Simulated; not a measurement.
## Computed properties of Se

Se:
```xyz
3
Lattice="4.3590 0.0000 0.0000 -2.1795 3.7750 0.0000 0.0000 0.0000 5.0154" Properties=species:S:1:pos:R:3 pbc="T T T"
Se     0.9790     0.0000     4.1795
Se    -0.4895     0.8479     0.8359
Se     1.6900     2.9271     2.5077
```

Space group P3_121 (No. 152), trigonal Se type; conventional cell a = b = 4.359 Å, c = 5.015 Å, α = β = 90.00°, γ = 120.00°.

Method: plane-wave PAW r²SCAN+D4. Geometry: relaxed at this level of theory. Other levels are named where they apply.

**Cell and energy**

- Volume per atom: 27.51 Å³
- Density: 4.77 g/cm³

**Electronic structure**

- Band gap = 1.16 eV (indirect)
- Valence-band maximum = on the L–H line, 27 % of the way from L
- Conduction-band minimum = at H (2 equivalent valleys)
- Smallest direct gap on the standard path = 1.34 eV
- Electron effective mass = 0.15, 0.32, 0.32 mₑ (principal values)
- Hole effective mass = 0.15, 2.0, 9.2 mₑ (principal values)
- HSE06 gap on the r²SCAN+D4 cell = 1.67 eV
- Gap with spin–orbit coupling = 1.14 eV

**Mechanics**

- Bulk modulus (Birch–Murnaghan fit) = 12.7 GPa
- Pressure derivative B′ = 7.8
- Elastic constants (relaxed ions, GPa) = C11 = 19.0, C12 = 7.2, C13 = 18.4, C14 = 7.2, C33 = 86.9, C44 = 19.7
- Mechanical stability = stable (all eigenvalues of C positive)
- Hill bulk and shear moduli = 18.1 and 10.1 GPa
- Young's modulus = 25.5 GPa
- Poisson's ratio = 0.27
- Debye temperature from the elastic constants = 159 K
- Piezoelectric stress constants (proper, relaxed ions, C/m²) = e11 = -0.46, e12 = e26 = 0.46, e14 = -0.04, e25 = 0.04

**Dielectric response**

- Electronic dielectric constant ε∞ (DFPT) = 8.12 (xx = yy), 13.0 (zz)

**Phonons**

- Highest zone-centre frequency: 237 cm⁻¹
- Zone-centre stability: no imaginary mode at Γ

Measured values beside these (the calculation is for a static lattice, so differences also hold thermal and zero-point effects unless the basis says static lattice):

```tsv
quantity	measured	r²SCAN+D4	basis and source
gap (eV)	1.95	1.16 (1.14 with spin–orbit coupling); HSE06 1.67	optical gap; temperature not stated; as given in Hadeel Moustafa, Jiban Kangsabanik, Fabian Bertoldo et al., Physical Review Materials (2024), arXiv:2306.05092
```

The r²SCAN+D4 relaxation kept the symmetry of its start. Spin–orbit coupling is left out wherever it is not named.

Potentials: the later of the program's two PAW sets.
